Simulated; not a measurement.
# AlS (doublet): the correlation ladder at distance Al1–S2 = 1.832 Å, 6-31G, part 2 of 2

Gaussian basis; 6-31G, core rule «outside noble gas», up to 10 orbitals frozen. The steps go on from the part before.

## (10) CCSDTQ on ROHF

Contents of in.yaml:

```yaml
crystal:
  periodic: [false, false, false]
  atoms:
    - {symbol: Al, position_ang: [0.000000, 0.000000, 0.000000]}
    - {symbol: S, position_ang: [0.000000, 0.000000, 1.832000]}
basis:
  gaussian: {orbitals: 6-31G}
magnetization: {spin_polarized: false, initial_magnetization: 1}
correlation: {method: ccsdtq, electrons: outside_noble_gas}
```

Run with:

```console
$ dft run in.yaml --threads 1 --pin off --events-out ev --progress --plain --max-ram 2393MiB
```

Log:

```text
Functional definition: HF
  name "HF"
  cite "Fock, Z. Phys. 61, 126 (1930) doi:10.1007/BF01340294"
  parent pbe
  exchange = exact_x
  correlation = 0
504 factors; integrals over basis functions are off by at most 6.4e-8 eV
mean field evaluation 1: about -17395.5740 eV, gradient 1.7e1 eV
mean field evaluation 2: about -17395.5787 eV, gradient 1.7e1 eV
mean field evaluation 4: about -17397.2932 eV, gradient 1.7e0 eV
mean field evaluation 8: about -17397.4110 eV, gradient 1.6e-3 eV
mean field evaluation 16: about -17397.3984 eV, gradient 2.7e-1 eV
mean field evaluation 32: about -17397.1432 eV, gradient 4.7e0 eV
mean field evaluation 64: about -17393.0692 eV, gradient 2.6e-2 eV
mean field evaluation 96: about -17393.0701 eV, gradient 5.4e-3 eV
mean field evaluation 128: about -17392.8752 eV, gradient 2.3e-2 eV
mean field evaluation 160: about -17393.0792 eV, gradient 1.3e0 eV
mean field -17397.41095961 eV, -639.3430603770 hartree, gradient 7.4e-6 eV, S^2 0.750000; 5 other end points of the search recorded, 0 dependent functions left out
mean field evaluation 192: about -17397.0546 eV, gradient 4.0e0 eV
determinant -17397.41095961 eV, -639.3430603770 hartree, with singles and doubles -17399.87035223 eV, -639.4334413887 hartree
determinant -17395.96335617 eV, -639.2898619317 hartree, with singles and doubles -17398.00698652 eV, -639.3649639619 hartree
10 core orbitals not correlated: weight in the atoms' cores, before any rotation towards them, 1.000 or more for the frozen orbitals, at most 0.000 for the correlated occupied ones
reference -17397.41095961 eV, -639.3430603770 hartree; 5, 4 occupied and 11, 12 virtual orbitals, 504 factors
second order -2.12610657 eV of doubles, -0.03110571 eV of singles
cycle   1  -2.23258024 eV  change   -7.5e-2 eV  update   1.2e-1
cycle   2  -2.44217242 eV  change   -2.1e-1 eV  update   6.4e-2
cycle   3  -2.57380410 eV  change   -1.3e-1 eV  update   3.4e-2
cycle   4  -2.59587458 eV  change   -2.2e-2 eV  update   1.3e-2
cycle   5  -2.59726880 eV  change   -1.4e-3 eV  update   7.8e-3
cycle   6  -2.59759267 eV  change   -3.2e-4 eV  update   3.0e-3
cycle   7  -2.60022956 eV  change   -2.6e-3 eV  update   2.1e-3
cycle   8  -2.60001985 eV  change    2.1e-4 eV  update   1.1e-3
cycle   9  -2.59947512 eV  change    5.4e-4 eV  update   5.5e-4
cycle  10  -2.60010200 eV  change   -6.3e-4 eV  update   3.4e-4
cycle  11  -2.60007247 eV  change    3.0e-5 eV  update   1.3e-4
cycle  12  -2.60010633 eV  change   -3.4e-5 eV  update   9.0e-5
cycle  13  -2.60009899 eV  change    7.3e-6 eV  update   4.9e-5
cycle  14  -2.60008185 eV  change    1.7e-5 eV  update   2.1e-5
cycle  15  -2.60007567 eV  change    6.2e-6 eV  update   1.1e-5
cycle  16  -2.60008373 eV  change   -8.1e-6 eV  update   5.4e-6
cycle  17  -2.60008821 eV  change   -4.5e-6 eV  update   3.1e-6
cycle  18  -2.60008988 eV  change   -1.7e-6 eV  update   1.5e-6
cycle  19  -2.60009000 eV  change   -1.1e-7 eV  update   7.0e-7
Total energy: -17400.01104960 eV, -639.4386119219 hartree
```

Wall time 22 s (1 thread of INTEL XEON PLATINUM 8581C at 2.10GHz, shared host); peak memory 0.31 GiB.

From the report: correlation -2.6001 eV; T1 0.035; largest double amplitude 0.07.

## (11) CCSDTQ on UHF

Edit in.yaml of step 10 so:

```diff
@@ -7,3 +7,3 @@
   gaussian: {orbitals: 6-31G}
-magnetization: {spin_polarized: false, initial_magnetization: 1}
+magnetization: {spin_polarized: true, initial_magnetization: 1}
 correlation: {method: ccsdtq, electrons: outside_noble_gas}
```

The command is unchanged.

Log:

```text
Functional definition: HF
  name "HF"
  cite "Fock, Z. Phys. 61, 126 (1930) doi:10.1007/BF01340294"
  parent pbe
  exchange = exact_x
  correlation = 0
504 factors; integrals over basis functions are off by at most 6.4e-8 eV
mean field evaluation 1: about -17395.5884 eV, gradient 1.3e1 eV
mean field evaluation 2: about -17395.5934 eV, gradient 1.3e1 eV
mean field evaluation 4: about -17397.3846 eV, gradient 1.4e0 eV
mean field evaluation 8: about -17397.4719 eV, gradient 2.3e-1 eV
mean field evaluation 16: about -17396.6383 eV, gradient 9.8e0 eV
mean field evaluation 32: about -17396.5496 eV, gradient 1.4e0 eV
mean field evaluation 64: about -17393.0499 eV, gradient 1.0e-1 eV
mean field evaluation 96: about -17393.7151 eV, gradient 3.6e0 eV
mean field evaluation 128: about -17395.2183 eV, gradient 4.0e0 eV
mean field evaluation 160: about -17392.8887 eV, gradient 2.9e0 eV
mean field evaluation 192: about -17393.0498 eV, gradient 1.2e-2 eV
mean field evaluation 224: about -17392.7782 eV, gradient 1.2e-1 eV
mean field evaluation 256: about -17395.9796 eV, gradient 7.0e-3 eV
mean field evaluation 288: about -17393.4771 eV, gradient 4.5e0 eV
mean field -17397.47770573 eV, -639.3455132516 hartree, gradient 3.8e-6 eV, S^2 0.772702; 5 other end points of the search recorded, 0 dependent functions left out
determinant -17397.47770573 eV, -639.3455132516 hartree, with singles and doubles -17399.87128268 eV, -639.4334755822 hartree
determinant -17395.97957384 eV, -639.2904579201 hartree, with singles and doubles -17398.00727739 eV, -639.3649746513 hartree
10 core orbitals not correlated: weight in the atoms' cores, before any rotation towards them, 1.000 or more for the frozen orbitals, at most 0.000 for the correlated occupied ones
reference -17397.47770573 eV, -639.3455132516 hartree; 5, 4 occupied and 11, 12 virtual orbitals, 504 factors
second order -2.10766777 eV of doubles, -0.00000000 eV of singles
cycle   1  -2.18616049 eV  change   -7.8e-2 eV  update   1.1e-1
cycle   2  -2.38023377 eV  change   -1.9e-1 eV  update   6.0e-2
cycle   3  -2.49965786 eV  change   -1.2e-1 eV  update   3.1e-2
cycle   4  -2.52518567 eV  change   -2.6e-2 eV  update   1.3e-2
cycle   5  -2.53066752 eV  change   -5.5e-3 eV  update   8.9e-3
cycle   6  -2.53116554 eV  change   -5.0e-4 eV  update   3.7e-3
cycle   7  -2.53380763 eV  change   -2.6e-3 eV  update   2.3e-3
cycle   8  -2.53344965 eV  change    3.6e-4 eV  update   1.1e-3
cycle   9  -2.53272820 eV  change    7.2e-4 eV  update   6.2e-4
cycle  10  -2.53331299 eV  change   -5.8e-4 eV  update   4.0e-4
cycle  11  -2.53329695 eV  change    1.6e-5 eV  update   1.8e-4
cycle  12  -2.53332492 eV  change   -2.8e-5 eV  update   1.1e-4
cycle  13  -2.53334125 eV  change   -1.6e-5 eV  update   4.4e-5
cycle  14  -2.53333369 eV  change    7.6e-6 eV  update   1.8e-5
cycle  15  -2.53333404 eV  change   -3.5e-7 eV  update   7.9e-6
cycle  16  -2.53334188 eV  change   -7.8e-6 eV  update   4.4e-6
cycle  17  -2.53334619 eV  change   -4.3e-6 eV  update   2.4e-6
cycle  18  -2.53334794 eV  change   -1.7e-6 eV  update   1.3e-6
cycle  19  -2.53334857 eV  change   -6.4e-7 eV  update   7.6e-7
Total energy: -17400.01105430 eV, -639.4386120945 hartree
```

Run time: 22 s. Hardware: 1 thread of INTEL XEON PLATINUM 8581C at 2.10GHz, shared host; peak memory 0.31 GiB.

From the report: ⟨S²⟩ of the determinant 0.773 (pure doublet: 0.75); correlation -2.5333 eV; T1 0.028; largest double amplitude 0.07.

## (12) CASSCF and MRCISD+Q, 3 electrons in 3 orbitals

Contents of in.yaml:

```yaml
crystal:
  periodic: [false, false, false]
  atoms:
    - {symbol: Al, position_ang: [0.000000, 0.000000, 0.000000]}
    - {symbol: S, position_ang: [0.000000, 0.000000, 1.832000]}
basis:
  gaussian: {orbitals: 6-31G}
magnetization: {spin_polarized: false, initial_magnetization: 1}
correlation: {method: fic_mrcisd_q, electrons: outside_noble_gas, active_space: {window: {electrons: 3, orbitals: 3}}}
```

Launched as before.

Log:

```text
Functional definition: HF
  name "HF"
  cite "Fock, Z. Phys. 61, 126 (1930) doi:10.1007/BF01340294"
  parent pbe
  exchange = exact_x
  correlation = 0
281 factors; integrals over basis functions are off by at most 1.0e-4 eV
mean field evaluation 1: about -17395.5719 eV, gradient 1.7e1 eV
mean field evaluation 2: about -17395.5779 eV, gradient 1.7e1 eV
mean field evaluation 4: about -17397.2926 eV, gradient 1.7e0 eV
mean field evaluation 8: about -17397.4109 eV, gradient 1.6e-3 eV
mean field evaluation 16: about -17395.9633 eV, gradient 1.7e-4 eV
mean field evaluation 32: about -17395.9639 eV, gradient 1.4e-1 eV
mean field -17397.41087785 eV, -639.3430573724 hartree, gradient 7.1e-6 eV, S^2 0.750000; 5 other end points of the search recorded, 0 dependent functions left out
reference -17397.41087785 eV, -639.3430573724 hartree; 15, 14 occupied and 11, 12 virtual orbitals, 281 factors
state -17397.67502418 eV, -639.3527645711 hartree
contracted CI cycle   1: correlation 0.00000000 eV, 0.0000000000 hartree, residual 9.10e0 eV
contracted CI cycle   2: correlation -1.89986815 eV, -0.0698188667 hartree, residual 2.13e0 eV
contracted CI cycle   3: correlation -2.07827780 eV, -0.0763753005 hartree, residual 8.64e-1 eV
contracted CI cycle   4: correlation -2.10434128 eV, -0.0773331157 hartree, residual 3.30e-1 eV
contracted CI cycle   5: correlation -2.10832539 eV, -0.0774795289 hartree, residual 1.35e-1 eV
contracted CI cycle   6: correlation -2.10901387 eV, -0.0775048303 hartree, residual 5.69e-2 eV
contracted CI cycle   7: correlation -2.10918347 eV, -0.0775110629 hartree, residual 2.77e-2 eV
contracted CI cycle   8: correlation -2.10921367 eV, -0.0775121728 hartree, residual 1.04e-2 eV
contracted CI cycle   9: correlation -2.10921722 eV, -0.0775123031 hartree, residual 3.16e-3 eV
contracted CI cycle  10: correlation -2.10921755 eV, -0.0775123153 hartree, residual 1.05e-3 eV
state -17397.67502418 eV, -639.3527645711 hartree; corrected -17399.96022826 eV, -639.4367442720 hartree
Total energy: -17399.96022826 eV, -639.4367442720 hartree
```

Wall time 0.79 s (1 thread of INTEL XEON PLATINUM 8581C at 2.10GHz, shared host).

From the report: 9 determinants; active occupations 1.97, 1.00, 0.03.

## (13) CASSCF and NEVPT2, 3 electrons in 3 orbitals

Edit in.yaml of step 12 so:

```diff
@@ -8,2 +8,2 @@
 magnetization: {spin_polarized: false, initial_magnetization: 1}
-correlation: {method: fic_mrcisd_q, electrons: outside_noble_gas, active_space: {window: {electrons: 3, orbitals: 3}}}
+correlation: {method: sc_nevpt2, electrons: outside_noble_gas, active_space: {window: {electrons: 3, orbitals: 3}}}
```

The command is unchanged.

Log:

```text
Functional definition: HF
  name "HF"
  cite "Fock, Z. Phys. 61, 126 (1930) doi:10.1007/BF01340294"
  parent pbe
  exchange = exact_x
  correlation = 0
281 factors; integrals over basis functions are off by at most 1.0e-4 eV
mean field evaluation 1: about -17395.5719 eV, gradient 1.7e1 eV
mean field evaluation 2: about -17395.5779 eV, gradient 1.7e1 eV
mean field evaluation 4: about -17397.2926 eV, gradient 1.7e0 eV
mean field evaluation 8: about -17397.4109 eV, gradient 1.6e-3 eV
mean field evaluation 16: about -17395.9633 eV, gradient 1.7e-4 eV
mean field evaluation 32: about -17395.9639 eV, gradient 1.4e-1 eV
mean field -17397.41087785 eV, -639.3430573724 hartree, gradient 7.1e-6 eV, S^2 0.750000; 5 other end points of the search recorded, 0 dependent functions left out
reference -17397.41087785 eV, -639.3430573724 hartree; 15, 14 occupied and 11, 12 virtual orbitals, 281 factors
state -17397.67502418 eV, -639.3527645711 hartree
state -17397.67502418 eV, -639.3527645711 hartree; corrected -17399.62510126 eV, -639.4244285817 hartree
Total energy: -17399.62510126 eV, -639.4244285817 hartree
```

It took 0.66 s on 1 thread of INTEL XEON PLATINUM 8581C at 2.10GHz, shared host.

From the report: 9 determinants; active occupations 1.97, 1.00, 0.03.

## (14) CASSCF and MRCISD+Q, 9 electrons in 8 orbitals

Contents of in.yaml:

```yaml
crystal:
  periodic: [false, false, false]
  atoms:
    - {symbol: Al, position_ang: [0.000000, 0.000000, 0.000000]}
    - {symbol: S, position_ang: [0.000000, 0.000000, 1.832000]}
basis:
  gaussian: {orbitals: 6-31G}
magnetization: {spin_polarized: false, initial_magnetization: 1}
correlation: {method: fic_mrcisd_q, electrons: outside_noble_gas, active_space: {window: {electrons: 9, orbitals: 8}, shells: [{species: Al, l: s, shell: 3}, {species: Al, l: p, shell: 3}, {species: S, l: s, shell: 3}, {species: S, l: p, shell: 3}]}}
```

Same command.

Log:

```text
Functional definition: HF
  name "HF"
  cite "Fock, Z. Phys. 61, 126 (1930) doi:10.1007/BF01340294"
  parent pbe
  exchange = exact_x
  correlation = 0
504 factors; integrals over basis functions are off by at most 6.4e-8 eV
mean field evaluation 1: about -17395.5740 eV, gradient 1.7e1 eV
mean field evaluation 2: about -17395.5787 eV, gradient 1.7e1 eV
mean field evaluation 4: about -17397.2932 eV, gradient 1.7e0 eV
mean field evaluation 8: about -17397.4110 eV, gradient 1.6e-3 eV
mean field evaluation 16: about -17395.9634 eV, gradient 1.5e-4 eV
mean field evaluation 32: about -17395.9638 eV, gradient 1.4e-1 eV
mean field -17397.41095961 eV, -639.3430603770 hartree, gradient 7.4e-6 eV, S^2 0.750000; 5 other end points of the search recorded, 0 dependent functions left out
reference -17397.41095961 eV, -639.3430603770 hartree; 15, 14 occupied and 11, 12 virtual orbitals, 504 factors
state -17399.13539472 eV, -639.4064321983 hartree
contracted CI cycle   1: correlation 0.00000000 eV, 0.0000000000 hartree, residual 5.95e0 eV
contracted CI cycle   2: correlation -0.80343449 eV, -0.0295256728 hartree, residual 1.25e0 eV
contracted CI cycle   3: correlation -0.84049654 eV, -0.0308876782 hartree, residual 2.81e-1 eV
contracted CI cycle   4: correlation -0.84232062 eV, -0.0309547120 hartree, residual 6.52e-2 eV
contracted CI cycle   5: correlation -0.84241991 eV, -0.0309583607 hartree, residual 1.54e-2 eV
contracted CI cycle   6: correlation -0.84242536 eV, -0.0309585609 hartree, residual 3.86e-3 eV
contracted CI cycle   7: correlation -0.84242567 eV, -0.0309585722 hartree, residual 8.37e-4 eV
state -17399.13539472 eV, -639.4064321983 hartree; corrected -17399.99788326 eV, -639.4381280678 hartree
Total energy: -17399.99788326 eV, -639.4381280678 hartree
Checks for a lower state left out: starts, orbital_swaps
```

Wall time 2.6 s (1 thread of INTEL XEON PLATINUM 8581C at 2.10GHz, shared host).

From the report: 1,000 determinants; active occupations 2.00, 1.96, 1.95, 1.95, 1.01, 0.05, 0.05, 0.02.

## (15) CASSCF and NEVPT2, 9 electrons in 8 orbitals

Contents of in.yaml:

```yaml
crystal:
  periodic: [false, false, false]
  atoms:
    - {symbol: Al, position_ang: [0.000000, 0.000000, 0.000000]}
    - {symbol: S, position_ang: [0.000000, 0.000000, 1.832000]}
basis:
  gaussian: {orbitals: 6-31G}
magnetization: {spin_polarized: false, initial_magnetization: 1}
correlation: {method: sc_nevpt2, electrons: outside_noble_gas, active_space: {window: {electrons: 9, orbitals: 8}, shells: [{species: Al, l: s, shell: 3}, {species: Al, l: p, shell: 3}, {species: S, l: s, shell: 3}, {species: S, l: p, shell: 3}]}}
```

Launched as before.

Log:

```text
Functional definition: HF
  name "HF"
  cite "Fock, Z. Phys. 61, 126 (1930) doi:10.1007/BF01340294"
  parent pbe
  exchange = exact_x
  correlation = 0
504 factors; integrals over basis functions are off by at most 6.4e-8 eV
mean field evaluation 1: about -17395.5740 eV, gradient 1.7e1 eV
mean field evaluation 2: about -17395.5787 eV, gradient 1.7e1 eV
mean field evaluation 4: about -17397.2932 eV, gradient 1.7e0 eV
mean field evaluation 8: about -17397.4110 eV, gradient 1.6e-3 eV
mean field evaluation 16: about -17395.9634 eV, gradient 1.5e-4 eV
mean field evaluation 32: about -17395.9638 eV, gradient 1.4e-1 eV
mean field -17397.41095961 eV, -639.3430603770 hartree, gradient 7.4e-6 eV, S^2 0.750000; 5 other end points of the search recorded, 0 dependent functions left out
reference -17397.41095961 eV, -639.3430603770 hartree; 15, 14 occupied and 11, 12 virtual orbitals, 504 factors
state -17399.13539472 eV, -639.4064321983 hartree
state -17399.13539472 eV, -639.4064321983 hartree; corrected -17399.75422654 eV, -639.4291738484 hartree
Total energy: -17399.75422654 eV, -639.4291738484 hartree
Checks for a lower state left out: starts, orbital_swaps
```

It took 1.8 s on 1 thread of INTEL XEON PLATINUM 8581C at 2.10GHz, shared host.

From the report: 1,000 determinants; active occupations 2.00, 1.96, 1.95, 1.95, 1.01, 0.05, 0.05, 0.02.

## (16) Full CI

Contents of in.yaml:

```yaml
crystal:
  periodic: [false, false, false]
  atoms:
    - {symbol: Al, position_ang: [0.000000, 0.000000, 0.000000]}
    - {symbol: S, position_ang: [0.000000, 0.000000, 1.832000]}
basis:
  gaussian: {orbitals: 6-31G}
magnetization: {spin_polarized: false, initial_magnetization: 1}
correlation: {method: fci, electrons: outside_noble_gas}
```

Launched as before.

Log:

```text
Functional definition: HF
  name "HF"
  cite "Fock, Z. Phys. 61, 126 (1930) doi:10.1007/BF01340294"
  parent pbe
  exchange = exact_x
  correlation = 0
504 factors; integrals over basis functions are off by at most 6.4e-8 eV
mean field evaluation 1: about -17395.5740 eV, gradient 1.7e1 eV
mean field evaluation 2: about -17395.5787 eV, gradient 1.7e1 eV
mean field evaluation 4: about -17397.2932 eV, gradient 1.7e0 eV
mean field evaluation 8: about -17397.4110 eV, gradient 1.6e-3 eV
mean field evaluation 16: about -17395.9634 eV, gradient 1.5e-4 eV
mean field evaluation 32: about -17395.9638 eV, gradient 1.4e-1 eV
mean field -17397.41095961 eV, -639.3430603770 hartree, gradient 7.4e-6 eV, S^2 0.750000; 5 other end points of the search recorded, 0 dependent functions left out
mean field evaluation 64: about -17397.4607 eV, gradient 5.7e-1 eV
determinant -17397.41095961 eV, -639.3430603770 hartree, with singles and doubles -17399.87034345 eV, -639.4334410663 hartree
determinant -17395.96335617 eV, -639.2898619317 hartree, with singles and doubles -17398.00704778 eV, -639.3649662134 hartree
10 core orbitals not correlated: weight in the atoms' cores, before any rotation towards them, 1.000 or more for the frozen orbitals, at most 0.000 for the correlated occupied ones
reference -17397.41095961 eV, -639.3430603770 hartree; 5, 4 occupied and 11, 12 virtual orbitals, 504 factors
state -17400.00878474 eV, -639.4385286896 hartree
Total energy: -17400.00878474 eV, -639.4385286896 hartree
```

It took 20 s on 1 thread of INTEL XEON PLATINUM 8581C at 2.10GHz, shared host; peak memory 0.29 GiB.

From the report: 1,989,600 determinants, symmetry A1.

## (17) Natural occupations

Natural occupations of the FCI state about the gap (report; correlated orbitals 1 to 10): 1.988, 1.945, 1.945, 1.944, 1.008, 0.056, 0.056, 0.022, 0.010, 0.007. The count of effectively unpaired electrons, Σ n²(2 − n)², is 1.06; a single determinant of this spin has 1.

## (18) All levels against the top one

The yardstick is full CI for this spin, exact in this basis with these frozen cores. Rows without a time come out of other runs: HF, MP2 and CCSD of CCSD(T), CCSDT of CCSDT(Q), CASSCF and MRCISD of the multireference runs. The times of RCCSD(T), UCCSD(T) include forces.

Differences are taken before rounding.

| method | energy from the lowest RHF (meV) | from FCI (meV) | time |
| --- | --- | --- | --- |
| RHF | 0.0 | +2597.9 |  |
| UHF | -66.7 | +2531.2 |  |
| RMP2 | -2157.2 | +440.7 |  |
| UMP2 | -2174.4 | +423.5 |  |
| CISD | -2359.4 | +238.5 | 0.54 s |
| RCCSD | -2460.5 | +137.4 |  |
| UCCSD | -2462.1 | +135.8 |  |
| RCCSD(T) | -2576.9 | +21.0 | 0.9 s |
| UCCSD(T) | -2574.3 | +23.6 | 0.94 s |
| BCCD(T) | -2575.9 | +22.0 | 0.78 s |
| RCCSDT | -2601.8 | -3.9 |  |
| UCCSDT | -2601.6 | -3.7 |  |
| CISDTQ | -2585.8 | +12.1 | 3 s |
| RCCSDT(Q) | -2593.9 | +4.0 | 3.1 s |
| UCCSDT(Q) | -2601.2 | -3.3 | 2.9 s |
| RCCSDTQ | -2600.2 | -2.3 | 22 s |
| UCCSDTQ | -2600.2 | -2.3 | 22 s |
| CASSCF pair | -264.1 | +2333.8 |  |
| NEVPT2 pair | -2214.2 | +383.7 | 0.66 s |
| MRCISD pair | -2373.4 | +224.5 |  |
| MRCISD+Q pair | -2549.4 | +48.6 | 0.79 s |
| CASSCF valence | -1724.5 | +873.4 |  |
| NEVPT2 valence | -2343.3 | +254.6 | 1.8 s |
| MRCISD valence | -2566.9 | +31.0 |  |
| MRCISD+Q valence | -2587.0 | +10.9 | 2.6 s |
| FCI | -2597.9 | 0 | 20 s |

Among the levels timed on like hardware and quicker than the yardstick, those that no quicker one beats, quickest first: CISD (0.54 s, +238.5 meV); BCCD(T) (0.78 s, +22.0 meV); RCCSD(T) (0.9 s, +21.0 meV); MRCISD+Q valence (2.6 s, +10.9 meV); UCCSDT(Q) (2.9 s, -3.3 meV).

## (19) Results

This closing draws on all 2 parts.

| quantity | value |
| --- | --- |
| FCI below the RHF energy | -2.5979 eV |
| RMP2 from FCI | +440.7 meV |
| UMP2 from FCI | +423.5 meV |
| RCCSD from FCI | +137.4 meV |
| RCCSD(T) from FCI | +21.0 meV |
| UCCSD(T) from FCI | +23.6 meV |
| RCCSDT(Q) from FCI | +4.0 meV |
| UCCSDT(Q) from FCI | -3.3 meV |
| NEVPT2 pair from FCI | +383.7 meV |
| MRCISD+Q pair from FCI | +48.6 meV |
| NEVPT2 valence from FCI | +254.6 meV |
| levels within 1 kcal/mol (43 meV) | RCCSD(T), UCCSD(T), BCCD(T), RCCSDT, UCCSDT, CISDTQ, RCCSDT(Q), UCCSDT(Q), RCCSDTQ, UCCSDTQ, MRCISD valence, MRCISD+Q valence |
| T1 diagnostic | 0.040 |
| effectively unpaired electrons | 1.06 |

RCCSD(T) lands +21.0 meV from the yardstick (0.8 % of the correlation energy). One determinant dominates. Of the multireference levels listed MRCISD+Q valence comes nearest in total energy (+10.9 meV), which doesn't show that its space is the better one. These misses are within one basis, not against nature; the frozen cores of restricted and unrestricted runs differ, which can shift their rows.

UCCSDT(Q) reaches 3.3 meV from the reference in 2.9 s, where FCI took 20 s; the quickest level in the cost chart, CISD, takes 0.54 s and misses by 238.5 meV.

Hardware for the timed runs behind this: one thread of Intel Xeon Platinum 8581C. The machines were shared with other jobs. The program was a development build.
